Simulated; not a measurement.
Data sheet: Nb (DFT)

Nb (bcc (W type), Im-3m), a = b = c = 3.302 Å, α = β = γ = 90.00°; the cell used has 1 atom.

Space group Im-3m (No. 229), bcc (W type); conventional cell a = b = c = 3.3023 Å, α = β = γ = 90.00°.

Method: r²SCAN in a plane-wave PAW code. Geometry: relaxed at this level of theory. Other levels are named where they apply.

Cell and energy:

- Volume per atom = 18.01 Å³
- Density = 8.57 g/cm³

Electronic structure:

Electronic character: metallic (no gap)
Density of states at the Fermi level: 1.4 states/eV per atom (mean over ±0.08 eV)
Gap with spin–orbit coupling: none (metallic)

Mechanics:

* **Bulk modulus (Birch–Murnaghan fit)**: 172 GPa
* **Pressure derivative B′**: 3.7
* **Elastic constants (relaxed ions, GPa)**: C11 = 252, C12 = 137, C44 = 11.8
* **Mechanical stability**: stable (all eigenvalues of C positive)
* **Hill bulk and shear moduli**: 175 and 23.7 GPa
* **Young's modulus**: 68.1 GPa
* **Poisson's ratio**: 0.44
* **Debye temperature from the elastic constants**: 215 K

Measured values beside these (the calculation is for a static lattice, so differences also hold thermal and zero-point effects unless the basis says static lattice):

| quantity | measured | r²SCAN | basis and source |
|---|---|---|---|
| a (Å) | 3.294 | 3.302 | static lattice; 0 K; static lattice: zero-point anharmonic expansion removed; as given in Daniel Mejia-Rodriguez, S. B. Trickey, Physical review. B. (2018), arXiv:1807.09216 |
| B₀ (GPa) | 173 | 172 | static lattice; 0 K; 0 K value with the zero-point phonon effect removed; as given in Daniel Mejia-Rodriguez, S. B. Trickey, Physical review. B. (2018), arXiv:1807.09216 |
| C11 (GPa) | 253 | 252 | 0 K or low temperature; 4 K; as given in Rui Wang, Xiaoxiao Ma, Linfeng Zhang et al., Physical Review Materials (2022), arXiv:2209.12322 |
| C12 (GPa) | 133 | 137 | 0 K or low temperature; 4 K; as given in Rui Wang, Xiaoxiao Ma, Linfeng Zhang et al., Physical Review Materials (2022), arXiv:2209.12322 |
| C44 (GPa) | 30.8 | 11.8 | 0 K or low temperature; 4 K; as given in Rui Wang, Xiaoxiao Ma, Linfeng Zhang et al., Physical Review Materials (2022), arXiv:2209.12322 |

The cell was relaxed with r²SCAN under the symmetry of its start. The run is not spin-polarised. As this level gives no gap, shear constants depend on the k-mesh and smearing (Fermi–Dirac, 0.1 eV here). On the denser mesh and wider smearing of the elastic run this cell carries a stress of 0.4 GPa. Scalar-relativistic: spin–orbit coupling is off unless named, which matters more the heavier the elements.

Potentials: the earlier of the program's two PAW sets. The files were generated under PBE; for other functionals the program regenerates the frozen cores, and for LDA and PBEsol the local potential too.
